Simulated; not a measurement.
# SiH₄ (singlet): trial inputs and their diagnosis at distance H1–H2 along a hydrogen transfer = 0.887 Å

2 inputs are run for SiH₄ (singlet) as typed; the log has to tell whether the result can be used and what must change.

Method: the settings change from run to run; program: unnamed code, Gaussian basis.

### Step 1. The geometry

The geometry derives from fragments relaxed apart (PBE0/def2-TZVP) and kept rigid, so it is no stationary point. A hydrogen atom is moved between rigid fragments.

5 atoms, charge 0, spin multiplicity 1.

Atoms are counted from 1 here; the program's logs count them from 0.

Bond lengths: H2–Si3 1.629 Å, Si3–H4 1.526 Å, Si3–H5 1.526 Å. Angles: H2–Si3–H4 113.7°, H2–Si3–H5 113.7°, H4–Si3–H5 91.2°.

### Step 2. Input 1

in.yaml reads:

```yaml
crystal:
  periodic: [false, false, false]
  atoms:
    - {symbol: H, position_ang: [-2.424341, 0.054876, 0.000000]}
    - {symbol: H, position_ang: [-1.537341, 0.054876, 0.000000]}
    - {symbol: Si, position_ang: [0.091659, 0.054876, 0.000000]}
    - {symbol: H, position_ang: [0.703839, -0.819409, 1.090012]}
    - {symbol: H, position_ang: [0.703839, -0.819409, -1.090012]}
basis:
  gaussian: {orbitals: def2-SVP}
correlation: {active_space: {window: {electrons: 2, orbitals: 2}, states: [{multiplicity: 1, irrep: T2g, weights: [1]}]}}
accuracy: high
```

Run with:

```console
dft run in.yaml --threads 1 --pin off --events-out ev --progress --plain --max-ram 2393MiB
```

What it wrote:

```text
Functional definition: HF
  name "HF"
  cite "Fock, Z. Phys. 61, 126 (1930) doi:10.1007/BF01340294"
  parent pbe
  exchange = exact_x
  correlation = 0
719 factors; integrals over basis functions are off by at most 3.7e-9 eV
mean field evaluation 1: about -7918.0381 eV, gradient 9.5e0 eV
mean field evaluation 2: about -7918.0402 eV, gradient 9.5e0 eV
mean field evaluation 4: about -7918.5562 eV, gradient 5.5e-1 eV
mean field evaluation 8: about -7918.5586 eV, gradient 8.4e-5 eV
mean field -7918.55862054 eV, -291.0016619130 hartree, gradient 1.6e-8 eV, S^2 0.000000; 0 other end points of the search recorded, 0 dependent functions left out
reference -7918.55862054 eV, -291.0016619130 hartree; 9, 9 occupied and 29, 29 virtual orbitals, 719 factors
Error: the irrep T2g is not accepted for these orbitals, which take A', A'', or 1 to 2
```

Run time: 0.4 s. Hardware: 1 thread of Arm Neoverse N1, shared host.

**Diagnosis.** The run stopped with an error. The symmetry label isn't in the molecule's group. Cure: name an irrep that the log lists.

### Step 3. Input 2

in.yaml reads:

```yaml
crystal:
  periodic: [false, false, false]
  atoms:
    - {symbol: H, position_ang: [-2.424341, 0.054876, 0.000000]}
    - {symbol: H, position_ang: [-1.537341, 0.054876, 0.000000]}
    - {symbol: Si, position_ang: [0.091659, 0.054876, 0.000000]}
    - {symbol: H, position_ang: [0.703839, -0.819409, 1.090012]}
    - {symbol: H, position_ang: [0.703839, -0.819409, -1.090012]}
basis:
  gaussian: {orbitals: "6-31G*", point_charges: [{charge: 0.50, position_ang: [5.644, -0.774, 0.635]}]}
magnetization: {spin_polarized: true, initial_magnetization: 1}
correlation: {method: mp2, electrons: all}
scf: {lower_state_search: light}
```

Same command.

What it wrote:

```text
Error: a molecule whose nuclei and cores have a total charge of 18 cannot have a net charge of 0 together with 1 unpaired electrons
```

It took 0.03 s on 1 thread of Arm Neoverse N1, shared host.

Diagnosis: The run was refused. The number of unpaired electrons doesn't fit the electron count. To mend it, make charge and initial_magnetization agree.

### Step 4. Summary

| input | level | ended | cause | time |
| --- | --- | --- | --- | --- |
| 1 | CASSCF(2,2)/def2-SVP | stopped by an error | the symmetry label isn't in the molecule's group | 0.4 s |
| 2 | MP2 on UHF/6-31G* | refused | the number of unpaired electrons doesn't fit the electron count | 0.03 s |

1 stopped by an error, 1 refused.
